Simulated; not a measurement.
Rutile MnF₂ was calculated with r²SCAN-D4 (PAW).

Run with plane-wave cutoff 560 eV, 8×8×10 k mesh (along the axes of the cell as run), Fermi–Dirac smearing 0.01 eV, spin-polarised with opposed moments, scalar-relativistic PAW data made under PBE.

Properties against volume:

Shape and atoms are relaxed at each volume.

| V (Å³/atom) | P (GPa) | direct gap at Γ (eV) | smallest gap on the k mesh (eV) | c (Å) |
|---|---|---|---|---|
| 12.399 | 4.39 | 3.031 | 2.906 | 3.266 |
| 12.658 | 2.07 | 3.039 | 2.948 | 3.278 |
| 12.916 | -0.01 | 3.043 | 2.989 | 3.290 |
| 13.174 | -1.86 | 3.045 | 3.002 | 3.302 |
| 13.433 | -3.51 | 3.043 | 3.004 | 3.313 |

The fundamental gap (2.99 eV at the equilibrium volume, with added k points) lies elsewhere than Γ–Γ.

Measured, for comparison: band gap 9.9 eV (temperature not stated, no zero-point or thermal correction, the source doubts the polymorph; as tabulated in Das and Bazhirov (2019), arXiv:1808.05325).

Note: without U or exact exchange, gaps and moments of open d shells tend to come out too small; the bulk modulus comes from volumes at which shape and atoms were relaxed.
